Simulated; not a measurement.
**AlC₂ (doublet): PBE, r2SCAN, PBE0, B3LYP, wB97M-V, B2PLYP over vertical spin and charge gaps, cc-pVTZ**

How well do these functionals follow the top wave-function level for AlC₂ (doublet) over vertical spin and charge gaps?

Program: an electronic-structure code, Gaussian basis. Level of theory: cc-pVTZ, all electrons in the functionals, frozen cores in the correlation of double hybrids and RPA. These are calculated values, not measurements.

Plan: PBE, r2SCAN, PBE0, B3LYP, wB97M-V, B2PLYP, at charge 0, doublet; charge 0, quartet; charge 1, singlet; charge 1, triplet.

6 further runs of the same task are left out: 1 for a known fault of the program, 5 set aside as unsound or not needed.

## Step 1: The system

The geometry is a PBE0/def2-TZVP stationary point (not a proven minimum).

3 atoms, charge 0, spin multiplicity 2.

Atoms are counted from 1 here; the program's logs count them from 0.

Bond lengths: C1–Al2 1.920 Å, Al2–C3 1.920 Å. Angles: C1–Al2–C3 180.0°.

No dispersion term is added; wB97M-V holds VV10 nonlocal correlation. B3LYP takes the VWN-RPA correlation.

The geometry shown and the zero of energy belong to the point charge 0, doublet. The yardstick, UCCSD(T), and other wave-function levels (R restricted, U unrestricted, valence and pair active spaces) come from earlier runs.

## Step 2: PBE, charge 0, doublet

The input, in.yaml:

```yaml
crystal:
  periodic: [false, false, false]
  atoms:
    - {symbol: C, position_ang: [0.000000, 0.000000, 1.920050]}
    - {symbol: Al, position_ang: [0.000000, 0.000000, 0.000000]}
    - {symbol: C, position_ang: [0.000000, 0.000000, -1.920050]}
basis:
  gaussian: {orbitals: cc-pVTZ}
magnetization: {spin_polarized: true, initial_magnetization: 1}
hamiltonian: {xc: {name: PBE}}
output: {orbitals: {seedname: orbitals}}
```

Command:

```bash
$ dft run in.yaml --threads 2 --pin off --events-out ev --progress --plain --max-ram 24576MiB --backend cuda --devices 0, --max-vram 18GiB
```

Output, cut to the lines that bear on the results:

```text
Functional definition: PBE
  name "PBE"
  cite "Perdew, Burke & Ernzerhof, Phys. Rev. Lett. 77, 3865 (1996) doi:10.1103/PhysRevLett.77.3865"
  parent pbe
[...]
601 factors; their error is unknown
[...]
mean field -8654.51309801 eV, -318.0474901120 hartree, gradient 1.0e-5 eV, S^2 2.518486; 15 other end points of the search recorded, 0 dependent functions left out
reference -8654.51313140 eV, -318.0474913394 hartree; 13, 12 occupied and 81, 82 virtual orbitals, 601 factors
Total energy: -8654.51313140 eV, -318.0474913394 hartree
```

It took 54 s on 1 × H100 (card shared with other runs) with 2 threads of AMD EPYC 7R13, shared host; peak host memory 0.77 GiB.

From the report: ⟨S²⟩ of the determinant 2.518 (pure doublet: 0.75). The determinant is far from a pure spin state, so its energy mixes those of several spin states (harmless only where they are near-degenerate, as at dissociation).

## Step 3: PBE, charge 0, quartet

in.yaml, as its differences from that of step 2:

```diff
@@ -8,3 +8,3 @@
   gaussian: {orbitals: cc-pVTZ}
-magnetization: {spin_polarized: true, initial_magnetization: 1}
+magnetization: {spin_polarized: true, initial_magnetization: 3}
 hamiltonian: {xc: {name: PBE}}
```

Same command.

Output, cut to the lines that bear on the results:

```text
Functional definition: PBE
  name "PBE"
  cite "Perdew, Burke & Ernzerhof, Phys. Rev. Lett. 77, 3865 (1996) doi:10.1103/PhysRevLett.77.3865"
  parent pbe
[...]
601 factors; their error is unknown
[...]
mean field -8654.21858251 eV, -318.0366668671 hartree, gradient 4.2e-6 eV, S^2 4.585369; 24 other end points of the search recorded, 0 dependent functions left out
reference -8654.21861751 eV, -318.0366681535 hartree; 14, 11 occupied and 80, 83 virtual orbitals, 601 factors
Total energy: -8654.21861751 eV, -318.0366681535 hartree
```

Run time: 12 s. Hardware: 1 × H100 (card shared with other runs) with 2 threads of AMD EPYC 7R13, shared host; peak host memory 0.76 GiB.

From the report: ⟨S²⟩ of the determinant 4.585 (pure quartet: 3.75). The determinant is far from a pure spin state, so its energy mixes those of several spin states (harmless only where they are near-degenerate, as at dissociation).

From charge 0, doublet: +0.295 eV.

## Step 4: PBE, charge 1, singlet

in.yaml, as its differences from that of step 3:

```diff
@@ -8,3 +8,4 @@
   gaussian: {orbitals: cc-pVTZ}
-magnetization: {spin_polarized: true, initial_magnetization: 3}
+total_charge: 1
+magnetization: {spin_polarized: true, initial_magnetization: 0}
 hamiltonian: {xc: {name: PBE}}
```

Command:

```bash
$ dft run in.yaml --threads 1 --pin off --events-out ev --progress --plain --max-ram 4096MiB --backend cpu
```

Output, cut to the lines that bear on the results:

```text
Functional definition: PBE
  name "PBE"
  cite "Perdew, Burke & Ernzerhof, Phys. Rev. Lett. 77, 3865 (1996) doi:10.1103/PhysRevLett.77.3865"
  parent pbe
[...]
601 factors; their error is unknown
[...]
mean field -8645.71546620 eV, -317.7241831063 hartree, gradient 3.2e-6 eV, S^2 2.707261; 20 other end points of the search recorded, 0 dependent functions left out
reference -8645.71550388 eV, -317.7241844910 hartree; 12, 12 occupied and 82, 82 virtual orbitals, 601 factors
Total energy: -8645.71550388 eV, -317.7241844910 hartree
```

Run time: 29 s. Hardware: 1 thread of AMD EPYC 7R13, shared host.

From the report: ⟨S²⟩ of the determinant 2.707 (pure singlet: 0.00). The determinant is far from a pure spin state, so its energy mixes those of several spin states (harmless only where they are near-degenerate, as at dissociation).

From charge 0, doublet: +8.798 eV.

## Step 5: PBE, charge 1, triplet

in.yaml, as its differences from that of step 4:

```diff
@@ -9,3 +9,3 @@
 total_charge: 1
-magnetization: {spin_polarized: true, initial_magnetization: 0}
+magnetization: {spin_polarized: true, initial_magnetization: 2}
 hamiltonian: {xc: {name: PBE}}
```

Command:

```bash
$ dft run in.yaml --threads 2 --pin off --events-out ev --progress --plain --max-ram 24576MiB --backend cuda --devices 0, --max-vram 18GiB
```

Output, cut to the lines that bear on the results:

```text
Functional definition: PBE
  name "PBE"
  cite "Perdew, Burke & Ernzerhof, Phys. Rev. Lett. 77, 3865 (1996) doi:10.1103/PhysRevLett.77.3865"
  parent pbe
[...]
601 factors; their error is unknown
[...]
mean field -8645.30073630 eV, -317.7089420635 hartree, gradient 4.7e-6 eV, S^2 3.418365; 27 other end points of the search recorded, 0 dependent functions left out
reference -8645.30077527 eV, -317.7089434958 hartree; 13, 11 occupied and 81, 83 virtual orbitals, 601 factors
Total energy: -8645.30077527 eV, -317.7089434958 hartree
```

It took 12 s on 1 × H100 (card shared with other runs) with 2 threads of AMD EPYC 7R13, shared host; peak host memory 0.76 GiB.

From the report: ⟨S²⟩ of the determinant 3.418 (pure triplet: 2.00). The determinant is far from a pure spin state, so its energy mixes those of several spin states (harmless only where they are near-degenerate, as at dissociation).

From charge 0, doublet: +9.212 eV.

## Step 6: r2SCAN, charge 0, doublet

in.yaml, as its differences from that of step 5:

```diff
@@ -8,5 +8,3 @@
   gaussian: {orbitals: cc-pVTZ}
-total_charge: 1
-magnetization: {spin_polarized: true, initial_magnetization: 2}
-hamiltonian: {xc: {name: PBE}}
-output: {orbitals: {seedname: orbitals}}
+magnetization: {spin_polarized: true, initial_magnetization: 1}
+hamiltonian: {xc: {name: r2SCAN}}
```

The command is unchanged.

Output, cut to the lines that bear on the results:

```text
Functional definition: r2SCAN
  name "r2SCAN"
  cite "Furness, Kaplan, Ning, Perdew & Sun, J. Phys. Chem. Lett. 11, 8208 (2020) doi:10.1021/acs.jpclett.0c02405"
  cite "Furness, Kaplan, Ning, Perdew & Sun, J. Phys. Chem. Lett. 11, 9248 (2020) doi:10.1021/acs.jpclett.0c03077"
  parent r2scan
[...]
601 factors; their error is unknown
[...]
mean field -8659.15108005 eV, -318.2179328084 hartree, gradient 7.7e-6 eV, S^2 2.649962; 26 other end points of the search recorded, 0 dependent functions left out
reference -8659.15109422 eV, -318.2179333290 hartree; 13, 12 occupied and 81, 82 virtual orbitals, 601 factors
Total energy: -8659.15109422 eV, -318.2179333290 hartree
```

It took 51 s on 1 × H100 (card shared with other runs) with 2 threads of AMD EPYC 7R13, shared host; peak host memory 0.8 GiB.

From the report: ⟨S²⟩ of the determinant 2.650 (pure doublet: 0.75). The determinant is far from a pure spin state, so its energy mixes those of several spin states (harmless only where they are near-degenerate, as at dissociation).

## Step 7: r2SCAN, charge 0, quartet

in.yaml, as its differences from that of step 6:

```diff
@@ -8,3 +8,3 @@
   gaussian: {orbitals: cc-pVTZ}
-magnetization: {spin_polarized: true, initial_magnetization: 1}
+magnetization: {spin_polarized: true, initial_magnetization: 3}
 hamiltonian: {xc: {name: r2SCAN}}
```

The command is unchanged.

Output, cut to the lines that bear on the results:

```text
Functional definition: r2SCAN
  name "r2SCAN"
  cite "Furness, Kaplan, Ning, Perdew & Sun, J. Phys. Chem. Lett. 11, 8208 (2020) doi:10.1021/acs.jpclett.0c02405"
  cite "Furness, Kaplan, Ning, Perdew & Sun, J. Phys. Chem. Lett. 11, 9248 (2020) doi:10.1021/acs.jpclett.0c03077"
  parent r2scan
[...]
601 factors; their error is unknown
[...]
mean field -8658.91541986 eV, -318.2092724563 hartree, gradient 2.5e-6 eV, S^2 4.692761; 17 other end points of the search recorded, 0 dependent functions left out
reference -8658.91543373 eV, -318.2092729659 hartree; 14, 11 occupied and 80, 83 virtual orbitals, 601 factors
Total energy: -8658.91543373 eV, -318.2092729659 hartree
```

Wall time 12 s (1 × H100 (card shared with other runs) with 2 threads of AMD EPYC 7R13, shared host); peak host memory 0.78 GiB.

From the report: ⟨S²⟩ of the determinant 4.693 (pure quartet: 3.75). The determinant is far from a pure spin state, so its energy mixes those of several spin states (harmless only where they are near-degenerate, as at dissociation).

From charge 0, doublet: +0.236 eV.

## Step 8: r2SCAN, charge 1, singlet

in.yaml, as its differences from that of step 7:

```diff
@@ -8,3 +8,4 @@
   gaussian: {orbitals: cc-pVTZ}
-magnetization: {spin_polarized: true, initial_magnetization: 3}
+total_charge: 1
+magnetization: {spin_polarized: true, initial_magnetization: 0}
 hamiltonian: {xc: {name: r2SCAN}}
```

Command:

```bash
$ dft run in.yaml --threads 1 --pin off --events-out ev --progress --plain --max-ram 4096MiB --backend cpu
```

Output, cut to the lines that bear on the results:

```text
Functional definition: r2SCAN
  name "r2SCAN"
  cite "Furness, Kaplan, Ning, Perdew & Sun, J. Phys. Chem. Lett. 11, 8208 (2020) doi:10.1021/acs.jpclett.0c02405"
  cite "Furness, Kaplan, Ning, Perdew & Sun, J. Phys. Chem. Lett. 11, 9248 (2020) doi:10.1021/acs.jpclett.0c03077"
  parent r2scan
[...]
601 factors; their error is unknown
[...]
mean field -8650.79997467 eV, -317.9110353462 hartree, gradient 8.3e-6 eV, S^2 2.845208; 16 other end points of the search recorded, 0 dependent functions left out
reference -8650.79998907 eV, -317.9110358754 hartree; 12, 12 occupied and 82, 82 virtual orbitals, 601 factors
Total energy: -8650.79998907 eV, -317.9110358754 hartree
```

Run time: 56 s. Hardware: 1 thread of AMD EPYC 7R13, shared host.

From the report: ⟨S²⟩ of the determinant 2.845 (pure singlet: 0.00). The determinant is far from a pure spin state, so its energy mixes those of several spin states (harmless only where they are near-degenerate, as at dissociation).

From charge 0, doublet: +8.351 eV.

## Step 9: r2SCAN, charge 1, triplet

in.yaml, as its differences from that of step 8:

```diff
@@ -9,3 +9,4 @@
 total_charge: 1
-magnetization: {spin_polarized: true, initial_magnetization: 0}
+magnetization: {spin_polarized: true, initial_magnetization: 2}
 hamiltonian: {xc: {name: r2SCAN}}
+output: {forces: true}
```

Command:

```bash
$ dft run in.yaml --threads 2 --pin off --events-out ev --progress --plain --max-ram 24576MiB --backend cuda --devices 0, --max-vram 18GiB
```

Output:

```text
Functional definition: r2SCAN
  name "r2SCAN"
  cite "Furness, Kaplan, Ning, Perdew & Sun, J. Phys. Chem. Lett. 11, 8208 (2020) doi:10.1021/acs.jpclett.0c02405"
  cite "Furness, Kaplan, Ning, Perdew & Sun, J. Phys. Chem. Lett. 11, 9248 (2020) doi:10.1021/acs.jpclett.0c03077"
  parent r2scan
  parameter k0 = 0.174
  parameter k1 = 0.065
  parameter a1 = 4.9479
  exchange = r2scan_x(k0 = k0, k1 = k1, a1 = a1)
  correlation = r2scan_c
601 factors; their error is unknown
mean field evaluation 1: about -8643.5128 eV, gradient 2.7e1 eV
mean field evaluation 2: about -8629.4672 eV, gradient 4.7e1 eV
mean field evaluation 4: about -8648.9312 eV, gradient 2.2e0 eV
mean field evaluation 8: about -8649.0083 eV, gradient 8.4e-2 eV
mean field evaluation 16: about -8649.0008 eV, gradient 3.4e-4 eV
mean field evaluation 32: about -8649.7779 eV, gradient 8.1e-1 eV
mean field evaluation 64: about -8649.5535 eV, gradient 4.6e0 eV
mean field evaluation 96: about -8648.9663 eV, gradient 2.1e0 eV
mean field evaluation 128: about -8649.0008 eV, gradient 3.6e-4 eV
mean field evaluation 160: about -8649.0022 eV, gradient 1.4e-1 eV
mean field evaluation 192: about -8648.3484 eV, gradient 3.4e0 eV
mean field evaluation 224: about -8648.6475 eV, gradient 4.5e-1 eV
mean field evaluation 256: about -8648.4615 eV, gradient 1.4e0 eV
mean field evaluation 288: about -8648.3371 eV, gradient 4.2e-1 eV
mean field evaluation 320: about -8647.7704 eV, gradient 1.0e0 eV
mean field -8650.22939991 eV, -317.8900671107 hartree, gradient 3.0e-6 eV, S^2 3.682216; 27 other end points of the search recorded, 0 dependent functions left out
the calculation of the forces begins
reference -8650.22941400 eV, -317.8900676284 hartree; 13, 11 occupied and 81, 83 virtual orbitals, 601 factors
WARN: the results are in doubt because the forces break the atoms' symmetry
Total energy: -8650.22941400 eV, -317.8900676284 hartree
Atom 0 at     0.000000     0.000000     1.920050 Å, force     0.000000     0.042951     0.599726 eV/Å
Atom 1 at     0.000000     0.000000     0.000000 Å, force     0.000000    -0.085902    -1.527879 eV/Å
Atom 2 at     0.000000     0.000000    -1.920050 Å, force    -0.000000     0.042951     0.928153 eV/Å
Dipole moment:     0.000000    -0.035425    -0.009187 e Å
In doubt: the forces break the atoms' symmetry
```

It took 35 s on 1 × H100 (card shared with other runs) with 2 threads of AMD EPYC 7R13, shared host; peak host memory 0.79 GiB.

From the report: ⟨S²⟩ of the determinant 3.682 (pure triplet: 2.00). The determinant is far from a pure spin state, so its energy mixes those of several spin states (harmless only where they are near-degenerate, as at dissociation). Mind the lines of doubt at the end of the log.

From charge 0, doublet: +8.922 eV.

## Step 10: PBE0, charge 0, doublet

in.yaml, as its differences from that of step 9:

```diff
@@ -8,5 +8,4 @@
   gaussian: {orbitals: cc-pVTZ}
-total_charge: 1
-magnetization: {spin_polarized: true, initial_magnetization: 2}
-hamiltonian: {xc: {name: r2SCAN}}
-output: {forces: true}
+magnetization: {spin_polarized: true, initial_magnetization: 1}
+hamiltonian: {xc: {name: PBE0}}
+output: {orbitals: {seedname: orbitals}}
```

The command is unchanged.

Output, cut to the lines that bear on the results:

```text
Functional definition: PBE0
  name "PBE0"
  cite "Adamo & Barone, J. Chem. Phys. 110, 6158 (1999) doi:10.1063/1.478522"
  cite "Perdew, Burke & Ernzerhof, Phys. Rev. Lett. 77, 3865 (1996) doi:10.1103/PhysRevLett.77.3865"
  parent pbe
[...]
631 factors; their error is unknown
[...]
mean field -8655.09468561 eV, -318.0688630621 hartree, gradient 1.4e-5 eV, S^2 2.683291; 15 other end points of the search recorded, 0 dependent functions left out
reference -8655.09471223 eV, -318.0688640404 hartree; 13, 12 occupied and 81, 82 virtual orbitals, 631 factors
Total energy: -8655.09471223 eV, -318.0688640404 hartree
```

It took 56 s on 1 × H100 (card shared with other runs) with 2 threads of AMD EPYC 7R13, shared host; peak host memory 0.79 GiB.

From the report: ⟨S²⟩ of the determinant 2.683 (pure doublet: 0.75). The determinant is far from a pure spin state, so its energy mixes those of several spin states (harmless only where they are near-degenerate, as at dissociation).

(Continued in part 2 of 3.)
